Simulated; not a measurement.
# AlNH (doublet): trial inputs and their diagnosis at scale of all distances = 0.863

3 inputs are run for AlNH (doublet) as typed; the log has to tell whether the result can be used and what must change.

Program: an electronic-structure code, Gaussian basis. Level of theory: the settings change from run to run. These are calculated values, not measurements.

23 further runs of the same task are left out: 3 for a known fault of the program, 1 for a mislabelled method, 18 that didn't finish, 1 set aside as unsound or not needed.

### Step 1. What is computed

The geometry derives from a PBE0/def2-TZVP stationary point (not a proven minimum). All distances are scaled together.

3 atoms, charge 0, spin multiplicity 2.

Atoms are counted from 1 here; the program's logs count them from 0.

Bond lengths: Al1–N2 1.495 Å, Al1–H3 1.364 Å. Angles: N2–Al1–H3 180.0°.

### Step 2. Input 1

File in.yaml:

```yaml
crystal:
  periodic: [false, false, false]
  atoms:
    - {symbol: Al, position_ang: [0.000000, 0.000000, 0.043869]}
    - {symbol: N, position_ang: [0.000000, 0.000000, -1.451360]}
    - {symbol: H, position_ang: [0.000000, 0.000000, 1.407491]}
basis:
  gaussian: {orbitals: "6-31G*"}
magnetization: {spin_polarized: false, initial_magnetization: 1}
correlation: {method: fic_mrcisd_q, electrons: valence, active_space: {window: {electrons: 3, orbitals: 3}, states: [{multiplicity: 2, weights: [1, 1]}], root: 5}}
```

Run with:

```sh
$ dft run in.yaml --threads 1 --pin off --events-out ev --progress --plain --max-ram 2393MiB
```

Standard output:

```text
Error: the active space averages no state 5, counted from zero
```

Wall time 0.03 s (1 thread of Arm Neoverse V1, shared host).

What is wrong: The run was refused. The root asked for lies beyond the states averaged. Cure: average more states or name a lower root.

### Step 3. Input 2

File in.yaml:

```yaml
crystal:
  periodic: [false, false, false]
  atoms:
    - {symbol: Al, position_ang: [0.000000, 0.000000, 0.043869]}
    - {symbol: N, position_ang: [0.000000, 0.000000, -1.451360]}
    - {symbol: H, position_ang: [0.000000, 0.000000, 1.407491]}
basis:
  gaussian: {orbitals: cc-pVDZ}
magnetization: {spin_polarized: false, initial_magnetization: 1}
correlation: {method: sc_nevpt2, electrons: outside_noble_gas, active_space: {window: {electrons: 2, orbitals: 1}}}
scf: {lower_state_search: off}
```

Launched as before.

Standard output:

```text
Functional definition: HF
  name "HF"
  cite "Fock, Z. Phys. 61, 126 (1930) doi:10.1007/BF01340294"
  parent pbe
  exchange = exact_x
  correlation = 0
these checks for a lower state are left out or cut short: stability, starts, cluster_reference, orbital_swaps, neighbouring_geometries, increment
360 factors; integrals over basis functions are off by at most 1.2e-3 eV
mean field evaluation 1: about -8072.0354 eV, gradient 3.1e1 eV
mean field evaluation 2: about -8072.0388 eV, gradient 3.1e1 eV
mean field evaluation 4: about -8074.9345 eV, gradient 3.4e0 eV
mean field evaluation 8: about -8075.0711 eV, gradient 2.4e-1 eV
mean field -8075.07198140 eV, -296.7534218362 hartree, gradient 2.3e-6 eV, S^2 0.750000; 0 other end points of the search recorded, 0 dependent functions left out
reference -8075.07198140 eV, -296.7534218362 hartree; 11, 10 occupied and 26, 27 virtual orbitals, 360 factors
Error: 2 electrons in 1 orbitals form no window around the highest filled level of the reference
```

Run time: 0.18 s. Hardware: 1 thread of Arm Neoverse V1, shared host.

What is wrong: The run stopped with an error. The active window can't be built from these electrons and orbitals. To mend it, choose counts that fit the spin, the electrons and the basis.

### Step 4. Input 3

File in.yaml:

```yaml
crystal:
  periodic: [false, false, false]
  atoms:
    - {symbol: Al, position_ang: [0.000000, 0.000000, 0.043869]}
    - {symbol: N, position_ang: [0.000000, 0.000000, -1.451360]}
    - {symbol: H, position_ang: [0.000000, 0.000000, 1.407491]}
basis:
  gaussian: {orbitals: "6-31G*"}
magnetization: {spin_polarized: false, initial_magnetization: 1}
correlation: {active_space: {window: {electrons: 3, orbitals: 3}, places: [1, 2]}}
```

The command is unchanged.

Standard output:

```text
Error: invalid value for `correlation.active_space`: name one of window, places and ras
```

It took 0.03 s on 1 thread of Arm Neoverse V1, shared host.

Diagnosis: The run was refused. The active space is defined twice. Cure: keep one definition.

### Step 5. How the runs ended

```tsv
input	level	ended	cause	time
1	MRCISD+Q(3,3)/6-31G*	refused	the root asked for lies beyond the states averaged	0.03 s
2	NEVPT2(2,1)/cc-pVDZ	stopped by an error	the active window can't be built from these electrons and orbitals	0.18 s
3	CASSCF(3,3)/6-31G*	refused	the active space is defined twice	0.03 s
```

2 refused, 1 stopped by an error.
